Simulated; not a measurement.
Wurtzite BeO, treated with PBEsol (plane waves, PAW).

Run with plane-wave cutoff 520 eV, 18×18×8 k mesh (along the axes of the cell as run), Fermi–Dirac smearing 0.01 eV, scalar-relativistic PAW data made under PBE.

Shape and atoms are relaxed at each volume.

The direct gap at Γ against volume; x = 100 ln(V/6.865 Å³). One gap is withheld.

```csv
V (Å³/atom),x,gap (eV)
6.590,-4.09,?
6.727,-2.03,7.721
6.865,0.00,7.510
7.002,1.98,7.306
7.139,3.91,7.108
```

Question: Fit a straight line to the rows shown, give the volume deformation potential and predict the withheld gap.

Answer: Means of the 4 rows: x̄ = 0.965, ȳ = 7.4112 eV. Σ(x − x̄)(y − ȳ) = -2.0229 and Σ(x − x̄)² = 19.605, so the slope is -0.1032 eV per unit of x, and dE_g/d ln V = -10.3 eV. At x = -4.09: 7.4112 + (-0.1032) × (-4.09 − (0.965)) = 7.933 eV. The run gives 7.943 eV, 0.010 eV above the line, as the curve bends the same way over all rows.

Measured, for comparison: band gap 11.29 eV (zero-point renormalisation of 699 meV (computed, non-adiabatic AHC, without the lattice-expansion part) added back; as tabulated in Miglio et al. (2020), arXiv:2011.12765). Computed less measured: band gap -3.78 eV.

The program is a first-principles code.
